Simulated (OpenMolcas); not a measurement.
# N2 (nitrogen): HF/cc-pVTZ

Wanted: an optimisation with harmonic vibrations of N2 (nitrogen). 

The calculation is run with OpenMolcas 26.06.

3 further runs of the same task are left out: 3 set aside as unsound or not needed.

**Measured values to compare with.**

Huber and Herzberg, Constants of Diatomic Molecules quotes, for the gas: harmonic wavenumber 2358.57 cm⁻¹.

The results are compared with them further down.

## (1) Starting point

N2 has 2 atoms, charge 0, and is taken as a singlet. As SMILES, `N#N`. The coordinates come from a PBE0-D4/def2-TZVP relaxation. The run starts from this shape.

Bond lengths: N1–N2 1.090 Å.

## (2) An optimisation with harmonic vibrations at HF/cc-pVTZ

Input file input.xyz:

```xyz
2

N      0.465500    -0.150300     0.239800
N     -0.465500     0.150300    -0.239800
```

Input file mol.input:

```
&GATEWAY
BasLib=$CurrDir
Coord=input.xyz
Basis=cc-pVTZ
Group=NoSym
>>> EXPORT MOLCAS_MAXITER=50
>>> Do While
&SEWARD
&SCF
PrOrbitals=0
&SLAPAF
>>> EndDo
>>> COPY $Project.Opt.xyz $CurrDir/final.xyz
>>> COPY $Project.slapaf.h5 $CurrDir/final.slapaf.h5
&MCKINLEY
&MCLR
Thermochemistry
2
1.0
298.15
End of PT
```

The basis set cc-pVTZ is read from a file made from the Basis Set Exchange's data (not shown).

Launch:

```bash
export MOLCAS_MEM=1860
pymolcas mol.input > mol.log
```

Standard output:

```text
--- Start Module: gateway ---
[...]
--- Stop Module: gateway /rc=_RC_ALL_IS_WELL_ ---
[...]
      Basis functions           60
[...]
       Convergence after   8 Iterations
[...]
::    Total SCF energy                               -108.9848649216
[...]
 *              Molecular gradients               *
 **************************************************
  Irreducible representation: a
 ------------------------------------------------------------------------------------------
                              X                       Y                       Z
 ------------------------------------------------------------------------------------------
  N1                6.64957202225001E-02   -2.14700467227988E-02    3.42549381510695E-02
  N2               -6.64957202225001E-02    2.14700467228024E-02   -3.42549381510677E-02
 ------------------------------------------------------------------------------------------
[...]
 Geometry is converged in   3 iterations to a Minimum Structure
*****************************************************************************************************************
*****************************************************************************************************************
++ Geometry section
********************************************************************************
  Geometrical information of the final structure
********************************************************************************
  NOTE: on convergence the final predicted structure will be printed here.
  This is not identical to the structure printed in the head of the output.
 *********************************************************
[...]
       Convergence after   2 Iterations
[...]
::    Total SCF energy                               -108.9865571977
[...]
      Total spin, S                                     0.0000000000
[...]
      Total electronic charge=   14.000000
      Total            charge=   -0.000000
[...]
      Dipole Moment (debye):
      Origin of the operator (angstrom)=    0.0000    0.0000    0.0000
                   X= -1.1393E-13               Y=  4.1939E-14               Z= -5.0954E-14           Total=  1.3166E-13
      Quadrupole Moment (debye*angstrom):
[...]
--- Start Module: mclr ---
[...]
     Frequency:        i0.00     i0.00     i0.00      5.54      5.54   2731.72
[...]
        Frequency:           i0.00 cm-1
      ---------------------------------
[...]
--- Stop Module: mclr /rc=_RC_ALL_IS_WELL_ ---
--- Start Module: mclr ---
[...]
        Frequency:           i0.00 cm-1
      ---------------------------------
[...]
        Frequency:            5.54 cm-1
      ---------------------------------
[...]
        Frequency:            5.54 cm-1
      ---------------------------------
[...]
        Frequency:         2731.72 cm-1
      ---------------------------------
[...]
--- Stop Module: mclr /rc=_RC_ALL_IS_WELL_ ---
[...]
```

It took 7.8 s on 1 thread of Intel Xeon 6975P-C (Granite Rapids), shared host; peak memory 0.4 GiB.

## (3) Results

At HF/cc-pVTZ:

| quantity | value |
| --- | --- |
| total energy | -108.98656 Eh |
| dipole moment | 0.00 D |
| HOMO energy | -17.02 eV |
| LUMO energy | 4.82 eV |
| HOMO–LUMO gap | 21.84 eV |
| harmonic wavenumber | 2732 cm⁻¹ |
| zero-point energy | 16.3 kJ/mol |

In words: At the final geometry: Bond lengths: N1–N2 1.067 Å. The one mode is real, so the shape is a minimum at this level. Experiment gives 2359 cm⁻¹ for the harmonic wavenumber (Huber and Herzberg, Constants of Diatomic Molecules), so the computed value is 373 cm⁻¹ (16 %) too high.
